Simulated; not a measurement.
In DFT-LDA with PAW potentials, CaS in the rock salt structure (Fm-3m) relaxes to a = 5.564 Å. Ca has 6 nearest neighbours from 2.78 Å (octahedral); S has 6 nearest neighbours from 2.78 Å (octahedral). Against the elements it lies at -2.30 eV/atom, with no fitted shifts.

The Kohn–Sham gap is 1.97 eV (indirect). The valence maximum lies at Γ and the conduction minimum at X (3 equivalent valleys). The electron mass is 0.28, 0.28, 1.4 mₑ (principal values).

The bulk modulus is 67.6 GPa. The relaxed-ion elastic constants in GPa are C11 = 155, C12 = 23.8, C44 = 35.2. The elastic constants imply a Debye temperature near 478 K. Perturbation theory gives ε∞ = 5.40. Letting the ions move raises it to ε0 = 11.4. Born charges are Ca +2.35, S -2.35 e. The phonon dispersion is stable (no imaginary branch). Without the LO–TO term the highest mode at Γ lies at 243 cm⁻¹.

Measured, for comparison: gap (eV) 4.43 [temperature not stated; as given in David Waroquiers, Aurélien Lherbier, Anna Miglio et al., Physical Review B (2013), arXiv:1302.6756] against 1.97; a (Å) 5.689 [room temperature; as given in M J Lucero, T M Henderson, G E Scuseria, Journal of Physics Condensed Matter (2012), arXiv:1111.4515] against 5.564; B₀ (GPa) 64.0 [temperature not stated; as given in S. C. Rakesh Roshan, N. Yedukondalu, Rajmohan Muthaiah et al., ACS Applied Energy Materials (2021), arXiv:2110.13857] against 67.6. The calculation is for a static lattice.

The cell was relaxed with LDA under the symmetry of its start. The references are the lowest solids computed at this level, not always the standard phases.

Potentials: the later of the program's two PAW sets.
